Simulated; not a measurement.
# CHAl (singlet): correlated methods under varied settings at a displaced geometry (v2), part 2 of 2

Gaussian basis; the settings change from run to run.

## Step 7: CCSD on RHF/def2-mTZVP

in.yaml reads:

```yaml
crystal:
  periodic: [false, false, false]
  atoms:
    - {symbol: Al, position_ang: [0.084376, 0.005225, 0.105804]}
    - {symbol: C, position_ang: [-0.080498, 0.013599, -1.806132]}
    - {symbol: H, position_ang: [-0.003878, -0.018825, 1.700328]}
basis:
  gaussian: {orbitals: def2-mTZVP}
magnetization: {spin_polarized: false}
correlation: {method: ccsd, electrons: valence}
output: {forces: true}
```

Command:

```bash
$ dft run in.yaml --threads 1 --pin off --events-out ev --progress --plain --max-ram 2393MiB
```

The program printed:

```text
Functional definition: HF
  name "HF"
  cite "Fock, Z. Phys. 61, 126 (1930) doi:10.1007/BF01340294"
  parent pbe
  exchange = exact_x
  correlation = 0
402 factors; integrals over basis functions are off by at most 1.2e-3 eV
mean field evaluation 1: about -7621.4066 eV, gradient 1.5e1 eV
mean field evaluation 2: about -7621.4069 eV, gradient 1.5e1 eV
mean field evaluation 4: about -7622.3508 eV, gradient 2.2e0 eV
mean field evaluation 8: about -7622.3982 eV, gradient 1.7e-1 eV
mean field evaluation 16: about -7622.4004 eV, gradient 2.2e-1 eV
mean field evaluation 32: about -7622.4079 eV, gradient 2.9e-3 eV
mean field evaluation 64: about -7622.3990 eV, gradient 7.5e-2 eV
mean field evaluation 96: about -7620.0840 eV, gradient 4.2e0 eV
mean field evaluation 128: about -7619.1497 eV, gradient 5.7e0 eV
mean field evaluation 160: about -7622.3848 eV, gradient 8.2e-1 eV
mean field evaluation 192: about -7614.1493 eV, gradient 4.0e1 eV
mean field evaluation 224: about -7618.5378 eV, gradient 2.0e1 eV
mean field evaluation 256: about -7619.3196 eV, gradient 2.4e-1 eV
mean field evaluation 288: about -7604.5942 eV, gradient 3.8e1 eV
mean field evaluation 320: about -7622.4079 eV, gradient 1.9e-2 eV
mean field evaluation 352: about -7619.3155 eV, gradient 5.1e-4 eV
mean field -7622.40787271 eV, -280.1183226685 hartree, gradient 2.8e-6 eV, S^2 0.000000; 11 other end points of the search recorded, 0 dependent functions left out; unrestricted orbitals would lower it
mean field evaluation 384: about -7622.3800 eV, gradient 8.9e-1 eV
mean field evaluation 416: about -7622.4070 eV, gradient 5.8e-2 eV
mean field evaluation 448: about -7622.5730 eV, gradient 1.2e0 eV
mean field evaluation 480: about -7623.5434 eV, gradient 4.2e-3 eV
mean field evaluation 512: about -7623.1101 eV, gradient 5.1e-1 eV
mean field evaluation 544: about -7623.2093 eV, gradient 1.2e0 eV
mean field evaluation 576: about -7622.3990 eV, gradient 1.3e-2 eV
mean field evaluation 608: about -7623.4637 eV, gradient 3.3e0 eV
mean field evaluation 640: about -7623.3798 eV, gradient 1.2e0 eV
mean field evaluation 672: about -7623.3993 eV, gradient 1.7e0 eV
mean field evaluation 704: about -7623.5015 eV, gradient 2.2e-1 eV
mean field evaluation 736: about -7623.4681 eV, gradient 7.5e-1 eV
mean field evaluation 768: about -7623.4806 eV, gradient 6.7e-1 eV
mean field evaluation 800: about -7622.4032 eV, gradient 9.9e-3 eV
mean field evaluation 832: about -7622.4079 eV, gradient 1.6e-6 eV
determinant -7622.40787271 eV, -280.1183226685 hartree, with singles and doubles -7627.51525895 eV, -280.3060156508 hartree
determinant -7622.39900136 eV, -280.1179966525 hartree, with singles and doubles -7627.51039524 eV, -280.3058369129 hartree
determinant -7619.31547957 eV, -280.0046793166 hartree, with singles and doubles -7625.10022732 eV, -280.2172648756 hartree
determinant -7622.40787271 eV, -280.1183226685 hartree, with singles and doubles -7627.50551071 eV, -280.3056574097 hartree
determinant -7622.39900136 eV, -280.1179966525 hartree, with singles and doubles -7627.50075879 eV, -280.3054827800 hartree
unrestricted determinant -7623.54335329 eV, -280.1600508101 hartree, S^2 1.3250
6 core orbitals not correlated: weight in the atoms' cores, before any rotation towards them, 1.000 or more for the frozen orbitals, at most 0.000 for the correlated occupied ones
reference -7622.40787271 eV, -280.1183226685 hartree; 4, 4 occupied and 34, 34 virtual orbitals, 402 factors
second order -4.26003980 eV of doubles, -0.00000000 eV of singles
cycle   1  -5.09763595 eV  change    2.0e-6 eV  update   5.0e-6
cycle   2  -5.09763545 eV  change    5.1e-7 eV  update   4.0e-6
cycle   3  -5.09763513 eV  change    3.1e-7 eV  update   2.1e-6
cycle   4  -5.09763539 eV  change   -2.5e-7 eV  update   9.5e-7
cycle   5  -5.09763568 eV  change   -2.9e-7 eV  update   3.8e-7
cycle   6  -5.09763541 eV  change    2.7e-7 eV  update   1.9e-7
cycle   7  -5.09763542 eV  change   -7.9e-9 eV  update   1.1e-7
cycle   8  -5.09763540 eV  change    2.0e-8 eV  update   6.9e-8
cycle   9  -5.09763537 eV  change    3.2e-8 eV  update   5.4e-8
cycle  10  -5.09763538 eV  change   -9.9e-9 eV  update   4.1e-8
cycle  11  -5.09763536 eV  change    1.7e-8 eV  update   3.7e-8
cycle  12  -5.09763537 eV  change   -6.3e-9 eV  update   3.9e-8
cycle  13  -5.09763536 eV  change    2.7e-9 eV  update   2.5e-8
cycle  14  -5.09763538 eV  change   -1.4e-8 eV  update   2.5e-8
cycle   1  -5.09763496 eV  update   1.8e-7
cycle   2  -5.09763493 eV  change    2.4e-8 eV  update   8.3e-8
cycle   3  -5.09763485 eV  change    8.8e-8 eV  update   4.7e-8
cycle   4  -5.09763484 eV  change    9.4e-9 eV  update   2.4e-8
cycle   5  -5.09763484 eV  change   6.3e-10 eV  update   1.2e-8
cycle   6  -5.09763484 eV  change   -3.9e-9 eV  update   5.0e-9
cycle   7  -5.09763484 eV  change  -7.8e-10 eV  update   2.6e-9
the calculation of the forces begins
Total energy: -7627.50550755 eV, -280.3056572935 hartree
Atom 0 at     0.084376     0.005225     0.105804 Å, force     0.055631     0.001044     0.290094 eV/Å
Atom 1 at    -0.080498     0.013599    -1.806132 Å, force    -0.039107     0.000290    -0.297837 eV/Å
Atom 2 at    -0.003878    -0.018825     1.700328 Å, force    -0.016524    -0.001334     0.007743 eV/Å
Dipole moment:     0.025175    -0.005037     0.636786 e Å
```

Run time: 4.7 s. Hardware: 1 thread of Arm Neoverse V2, shared host.

From the report: correlation -5.0976 eV; T1 0.031; largest double amplitude 0.10.

## Step 8: CASCI(4,5)/STO-3G

Changes to in.yaml since step 7:

```diff
@@ -7,5 +7,4 @@
 basis:
-  gaussian: {orbitals: def2-mTZVP}
-magnetization: {spin_polarized: false}
-correlation: {method: ccsd, electrons: valence}
+  gaussian: {orbitals: STO-3G}
+correlation: {active_space: {window: {electrons: 4, orbitals: 5}, fixed_orbitals: true}}
 output: {forces: true}
```

Launched as before.

The program printed:

```text
Functional definition: HF
  name "HF"
  cite "Fock, Z. Phys. 61, 126 (1930) doi:10.1007/BF01340294"
  parent pbe
  exchange = exact_x
  correlation = 0
168 factors; integrals over basis functions are off by at most 2.6e-5 eV
mean field evaluation 1: about -7526.8319 eV, gradient 1.8e1 eV
mean field evaluation 2: about -7526.8358 eV, gradient 1.8e1 eV
mean field evaluation 4: about -7528.2714 eV, gradient 1.5e0 eV
mean field evaluation 8: about -7528.2826 eV, gradient 7.0e-4 eV
mean field evaluation 16: about -7528.2888 eV, gradient 2.8e-1 eV
mean field evaluation 32: about -7528.2935 eV, gradient 5.7e-5 eV
mean field evaluation 64: about -7528.2902 eV, gradient 8.8e-3 eV
mean field evaluation 96: about -7528.2502 eV, gradient 2.2e0 eV
mean field -7528.29351905 eV, -276.6596839646 hartree, gradient 6.4e-7 eV, S^2 0.000000; 8 other end points of the search recorded, 0 dependent functions left out
reference -7528.29351905 eV, -276.6596839646 hartree; 10, 10 occupied and 5, 5 virtual orbitals, 168 factors
state -7529.77006342 eV, -276.7139459694 hartree
the calculation of the forces begins
Total energy: -7529.77006342 eV, -276.7139459694 hartree
Atom 0 at     0.084376     0.005225     0.105804 Å, force     0.004714    -0.008404     0.803831 eV/Å
Atom 1 at    -0.080498     0.013599    -1.806132 Å, force     0.014820    -0.017431     1.702114 eV/Å
Atom 2 at    -0.003878    -0.018825     1.700328 Å, force    -0.019534     0.025835    -2.505945 eV/Å
Dipole moment:     0.019181    -0.002328     0.346605 e Å
```

Wall time 0.15 s (1 thread of Arm Neoverse V2, shared host).

From the report: 52 determinants; active occupations 1.95, 1.89, 0.11, 0.05, 0.01.

## Step 9: BCCD(T) on RHF/6-31G

Changes to in.yaml since step 8:

```diff
@@ -7,4 +7,4 @@
 basis:
-  gaussian: {orbitals: STO-3G}
-correlation: {active_space: {window: {electrons: 4, orbitals: 5}, fixed_orbitals: true}}
-output: {forces: true}
+  gaussian: {orbitals: 6-31G}
+magnetization: {spin_polarized: false}
+correlation: {method: bccd_t, electrons: outside_noble_gas, diis_vectors: 4}
```

Launched as before.

The program printed:

```text
Functional definition: HF
  name "HF"
  cite "Fock, Z. Phys. 61, 126 (1930) doi:10.1007/BF01340294"
  parent pbe
  exchange = exact_x
  correlation = 0
297 factors; integrals over basis functions are off by at most 1.3e-4 eV
mean field evaluation 1: about -7620.2058 eV, gradient 1.1e1 eV
mean field evaluation 2: about -7620.2068 eV, gradient 1.1e1 eV
mean field evaluation 4: about -7620.8418 eV, gradient 1.8e0 eV
mean field evaluation 8: about -7620.8850 eV, gradient 9.0e-2 eV
mean field evaluation 16: about -7620.8860 eV, gradient 7.8e-2 eV
mean field evaluation 32: about -7620.8955 eV, gradient 9.3e-5 eV
mean field evaluation 64: about -7620.8850 eV, gradient 9.1e-2 eV
mean field evaluation 96: about -7620.8941 eV, gradient 5.0e-2 eV
mean field evaluation 128: about -7620.8851 eV, gradient 1.6e-6 eV
mean field evaluation 160: about -7617.8539 eV, gradient 1.1e0 eV
mean field evaluation 192: about -7580.6324 eV, gradient 4.4e1 eV
mean field evaluation 224: about -7620.8954 eV, gradient 1.0e-1 eV
mean field evaluation 256: about -7617.7840 eV, gradient 2.3e0 eV
mean field evaluation 288: about -7599.1381 eV, gradient 3.9e1 eV
mean field -7620.89550519 eV, -280.0627441871 hartree, gradient 2.3e-9 eV, S^2 0.000000; 11 other end points of the search recorded, 0 dependent functions left out; unrestricted orbitals would lower it
mean field evaluation 320: about -7621.9532 eV, gradient 2.3e-2 eV
mean field evaluation 352: about -7620.8892 eV, gradient 1.2e-2 eV
mean field evaluation 384: about -7620.8851 eV, gradient 2.4e-4 eV
mean field evaluation 416: about -7621.9384 eV, gradient 3.5e-1 eV
mean field evaluation 448: about -7621.6842 eV, gradient 2.4e-1 eV
mean field evaluation 480: about -7621.9380 eV, gradient 1.0e-1 eV
mean field evaluation 512: about -7621.1250 eV, gradient 4.0e0 eV
mean field evaluation 544: about -7621.8926 eV, gradient 2.7e-1 eV
mean field evaluation 576: about -7621.9436 eV, gradient 4.4e-1 eV
mean field evaluation 608: about -7621.6777 eV, gradient 2.3e-4 eV
mean field evaluation 640: about -7620.8899 eV, gradient 2.6e-2 eV
mean field evaluation 672: about -7620.8955 eV, gradient 5.0e-5 eV
determinant -7620.89550519 eV, -280.0627441871 hartree, with singles and doubles -7624.70918139 eV, -280.2028942026 hartree
determinant -7620.88512202 eV, -280.0623626126 hartree, with singles and doubles -7624.70643125 eV, -280.2027931366 hartree
determinant -7617.85825027 eV, -279.9511271276 hartree, with singles and doubles -7622.30936601 eV, -280.1147026140 hartree
determinant -7620.89550519 eV, -280.0627441871 hartree, with singles and doubles -7624.71126012 eV, -280.2029705945 hartree
determinant -7620.88512202 eV, -280.0623626126 hartree, with singles and doubles -7624.70904747 eV, -280.2028892811 hartree
determinant -7620.88512202 eV, -280.0623626126 hartree, with singles and doubles -7624.70643099 eV, -280.2027931274 hartree
determinant -7620.88512202 eV, -280.0623626126 hartree, with singles and doubles -7624.70904731 eV, -280.2028892753 hartree
unrestricted determinant -7621.95322716 eV, -280.1016147526 hartree, S^2 1.3334
6 core orbitals not correlated: weight in the atoms' cores, before any rotation towards them, 1.000 or more for the frozen orbitals, at most 0.000 for the correlated occupied ones
reference -7620.88512202 eV, -280.0623626126 hartree; 4, 4 occupied and 14, 14 virtual orbitals, 297 factors
second order -3.05862692 eV of doubles, -0.00000000 eV of singles
cycle   1  -3.79507274 eV  change    2.9e-2 eV  update   3.0e-2
cycle   2  -3.79517770 eV  change   -1.0e-4 eV  update   1.2e-2
cycle   3  -3.79746313 eV  change   -2.3e-3 eV  update   3.0e-3
cycle   4  -3.79560590 eV  change    1.9e-3 eV  update   9.3e-4
cycle   5  -3.79520005 eV  change    4.1e-4 eV  update   6.8e-4
cycle   6  -3.79507536 eV  change    1.2e-4 eV  update   4.9e-4
cycle   7  -3.79496110 eV  change    1.1e-4 eV  update   3.5e-4
cycle   8  -3.79518621 eV  change   -2.3e-4 eV  update   1.9e-4
cycle   9  -3.79522923 eV  change   -4.3e-5 eV  update   1.1e-4
cycle  10  -3.79529690 eV  change   -6.8e-5 eV  update   7.1e-5
cycle  11  -3.79531662 eV  change   -2.0e-5 eV  update   4.2e-5
cycle  12  -3.79532880 eV  change   -1.2e-5 eV  update   2.5e-5
cycle  13  -3.79532153 eV  change    7.3e-6 eV  update   1.5e-5
cycle  14  -3.79531773 eV  change    3.8e-6 eV  update   1.0e-5
cycle  15  -3.79531866 eV  change   -9.3e-7 eV  update   6.3e-6
perturbative correction -0.19841820 eV, -0.0072917343 hartree
Total energy: -7624.87885887 eV, -280.2091297350 hartree
```

It took 1.5 s on 1 thread of Arm Neoverse V2, shared host.

From the report: correlation -3.9937 eV; largest double amplitude 0.18.

## Step 10: MRCISD+Q(2,7)/6-31G

Changes to in.yaml since step 9:

```diff
@@ -8,3 +8,2 @@
   gaussian: {orbitals: 6-31G}
-magnetization: {spin_polarized: false}
-correlation: {method: bccd_t, electrons: outside_noble_gas, diis_vectors: 4}
+correlation: {method: fic_mrcisd_q, electrons: valence, active_space: {window: {electrons: 2, orbitals: 7}, states: [{multiplicity: 1, weights: [0.5, 1, 1]}, {multiplicity: 3, weights: [1]}]}}
```

Launched as before.

The program printed:

```text
Functional definition: HF
  name "HF"
  cite "Fock, Z. Phys. 61, 126 (1930) doi:10.1007/BF01340294"
  parent pbe
  exchange = exact_x
  correlation = 0
501 factors; integrals over basis functions are off by at most 1.5e-7 eV
mean field evaluation 1: about -7620.2055 eV, gradient 1.1e1 eV
mean field evaluation 2: about -7620.2067 eV, gradient 1.1e1 eV
mean field evaluation 4: about -7620.8420 eV, gradient 1.8e0 eV
mean field evaluation 8: about -7620.8850 eV, gradient 9.0e-2 eV
mean field evaluation 16: about -7620.8861 eV, gradient 7.8e-2 eV
mean field evaluation 32: about -7620.8956 eV, gradient 9.4e-5 eV
mean field evaluation 64: about -7620.8951 eV, gradient 2.5e-3 eV
mean field evaluation 96: about -7620.8852 eV, gradient 7.7e-6 eV
mean field evaluation 128: about -7620.8852 eV, gradient 1.2e-6 eV
mean field -7620.89559298 eV, -280.0627474136 hartree, gradient 5.6e-6 eV, S^2 0.000000; 9 other end points of the search recorded, 0 dependent functions left out; unrestricted orbitals would lower it
reference -7620.89559298 eV, -280.0627474136 hartree; 10, 10 occupied and 14, 14 virtual orbitals, 501 factors
state -7622.01959959 eV, -280.1040538946 hartree
state -7622.01950033 eV, -280.1040502468 hartree
state -7621.54460472 eV, -280.0865981548 hartree
contracted CI cycle   1: correlation 0.00000000 eV, 0.0000000000 hartree, residual 1.04e1 eV
contracted CI cycle   2: correlation -2.39921214 eV, -0.0881694199 hartree, residual 2.93e0 eV
contracted CI cycle   3: correlation -2.65079925 eV, -0.0974150757 hartree, residual 1.12e0 eV
contracted CI cycle   4: correlation -2.68938366 eV, -0.0988330264 hartree, residual 4.94e-1 eV
contracted CI cycle   5: correlation -2.69752042 eV, -0.0991320471 hartree, residual 2.33e-1 eV
contracted CI cycle   6: correlation -2.69924903 eV, -0.0991955721 hartree, residual 1.01e-1 eV
contracted CI cycle   7: correlation -2.69953829 eV, -0.0992062023 hartree, residual 4.34e-2 eV
contracted CI cycle   8: correlation -2.69959069 eV, -0.0992081278 hartree, residual 1.89e-2 eV
contracted CI cycle   9: correlation -2.69960213 eV, -0.0992085482 hartree, residual 8.90e-3 eV
contracted CI cycle  10: correlation -2.69960500 eV, -0.0992086538 hartree, residual 4.70e-3 eV
contracted CI cycle  11: correlation -2.69960593 eV, -0.0992086880 hartree, residual 2.69e-3 eV
contracted CI cycle  12: correlation -2.69960616 eV, -0.0992086966 hartree, residual 1.24e-3 eV
state -7622.01959959 eV, -280.1040538946 hartree; corrected -7624.97588753 eV, -280.2126954723 hartree
contracted CI cycle   1: correlation 0.00000000 eV, 0.0000000000 hartree, residual 1.04e1 eV
contracted CI cycle   2: correlation -2.39928314 eV, -0.0881720292 hartree, residual 2.93e0 eV
contracted CI cycle   3: correlation -2.65072652 eV, -0.0974124029 hartree, residual 1.12e0 eV
contracted CI cycle   4: correlation -2.68931290 eV, -0.0988304260 hartree, residual 4.94e-1 eV
contracted CI cycle   5: correlation -2.69745170 eV, -0.0991295215 hartree, residual 2.33e-1 eV
contracted CI cycle   6: correlation -2.69917738 eV, -0.0991929391 hartree, residual 1.01e-1 eV
contracted CI cycle   7: correlation -2.69946744 eV, -0.0992035986 hartree, residual 4.32e-2 eV
contracted CI cycle   8: correlation -2.69951969 eV, -0.0992055190 hartree, residual 1.87e-2 eV
contracted CI cycle   9: correlation -2.69953091 eV, -0.0992059311 hartree, residual 8.72e-3 eV
contracted CI cycle  10: correlation -2.69953363 eV, -0.0992060312 hartree, residual 4.41e-3 eV
contracted CI cycle  11: correlation -2.69953444 eV, -0.0992060610 hartree, residual 2.41e-3 eV
contracted CI cycle  12: correlation -2.69953463 eV, -0.0992060677 hartree, residual 1.03e-3 eV
state -7622.01950033 eV, -280.1040502468 hartree; corrected -7624.97575625 eV, -280.2126906480 hartree
contracted CI cycle   1: correlation 0.00000000 eV, 0.0000000000 hartree, residual 1.06e1 eV
contracted CI cycle   2: correlation -2.51588579 eV, -0.0924570974 hartree, residual 3.23e0 eV
contracted CI cycle   3: correlation -2.82246011 eV, -0.1037234960 hartree, residual 1.38e0 eV
contracted CI cycle   4: correlation -2.88189614 eV, -0.1059077299 hartree, residual 6.76e-1 eV
contracted CI cycle   5: correlation -2.89792954 eV, -0.1064969463 hartree, residual 3.74e-1 eV
contracted CI cycle   6: correlation -2.90331536 eV, -0.1066948716 hartree, residual 2.30e-1 eV
contracted CI cycle   7: correlation -2.90551932 eV, -0.1067758655 hartree, residual 1.59e-1 eV
contracted CI cycle   8: correlation -2.90643492 eV, -0.1068095133 hartree, residual 8.91e-2 eV
contracted CI cycle   9: correlation -2.90667423 eV, -0.1068183076 hartree, residual 3.89e-2 eV
contracted CI cycle  10: correlation -2.90671726 eV, -0.1068198889 hartree, residual 1.61e-2 eV
contracted CI cycle  11: correlation -2.90672615 eV, -0.1068202157 hartree, residual 7.06e-3 eV
contracted CI cycle  12: correlation -2.90672812 eV, -0.1068202883 hartree, residual 3.77e-3 eV
contracted CI cycle  13: correlation -2.90672871 eV, -0.1068203098 hartree, residual 2.15e-3 eV
contracted CI cycle  14: correlation -2.90672889 eV, -0.1068203165 hartree, residual 1.08e-3 eV
contracted CI cycle  15: correlation -2.90672893 eV, -0.1068203180 hartree, residual 5.31e-4 eV
state -7621.54460472 eV, -280.0865981548 hartree; corrected -7624.76804319 eV, -280.2050573337 hartree
state -7622.63473734 eV, -280.1266597900 hartree
contracted CI cycle   1: correlation 0.00000000 eV, 0.0000000000 hartree, residual 1.06e1 eV
contracted CI cycle   2: correlation -2.46361987 eV, -0.0905363604 hartree, residual 2.99e0 eV
contracted CI cycle   3: correlation -2.73203980 eV, -0.1004006106 hartree, residual 1.16e0 eV
contracted CI cycle   4: correlation -2.77706832 eV, -0.1020553783 hartree, residual 5.52e-1 eV
contracted CI cycle   5: correlation -2.78806697 eV, -0.1024595715 hartree, residual 3.00e-1 eV
contracted CI cycle   6: correlation -2.79146555 eV, -0.1025844667 hartree, residual 1.56e-1 eV
contracted CI cycle   7: correlation -2.79235616 eV, -0.1026171962 hartree, residual 8.12e-2 eV
contracted CI cycle   8: correlation -2.79260981 eV, -0.1026265177 hartree, residual 4.77e-2 eV
contracted CI cycle   9: correlation -2.79271720 eV, -0.1026304642 hartree, residual 3.39e-2 eV
contracted CI cycle  10: correlation -2.79276725 eV, -0.1026323034 hartree, residual 2.06e-2 eV
contracted CI cycle  11: correlation -2.79278221 eV, -0.1026328533 hartree, residual 8.90e-3 eV
contracted CI cycle  12: correlation -2.79278477 eV, -0.1026329473 hartree, residual 3.87e-3 eV
contracted CI cycle  13: correlation -2.79278527 eV, -0.1026329658 hartree, residual 1.73e-3 eV
contracted CI cycle  14: correlation -2.79278537 eV, -0.1026329693 hartree, residual 6.86e-4 eV
state -7622.63473734 eV, -280.1266597900 hartree; corrected -7625.74158747 eV, -280.2408344264 hartree
Total energy: -7625.13523734 eV, -280.2185514698 hartree
```

Run time: 3.2 s. Hardware: 1 thread of Arm Neoverse V2, shared host.

From the report: 25 determinants; active occupations (of the averaged states) 0.94, 0.93, 0.06, 0.06, 0.00, 0.00, 0.00.

## Step 11: All runs side by side

 † marks a result that the program doubts.

```csv
level,correlated,functions,energy (eV),time
BCCD on RHF/cc-pVTZ,valence,78,-7628.9705,2.4 s
"NEVPT2(2,6)/6-31G (mean of several states)",all,24,-7624.2613,1.2 s
CCSD on RHF/def2-mTZVP,valence,44,-7627.5055,0.9 s
CISD/cc-pVDZ,outside noble gas,37,-7627.2377,0.78 s
CCSD on UHF/cc-pVDZ †,all,37,-7628.4563,14 s
CCSD on RHF/def2-mTZVP,valence,44,-7627.5055,4.7 s
"CASCI(4,5)/STO-3G",,15,-7529.7701,0.15 s
BCCD(T) on RHF/6-31G,outside noble gas,24,-7624.8789,1.5 s
"MRCISD+Q(2,7)/6-31G (mean of several states)",valence,24,-7625.1352,3.2 s
```

## Step 12: What came out

The summary covers parts 1 to 2.

| quantity | value |
| --- | --- |
| runs | 9 |
| quickest | CASCI(4,5)/STO-3G, 0.15 s |
| slowest | CCSD on UHF/cc-pVDZ †, 14 s |

Total energies in different bases, with other cores or another treatment of relativity can't be set against each other. CCSD on UHF/cc-pVDZ † took 90 times as long as CASCI(4,5)/STO-3G; the jobs differ in more than the method.
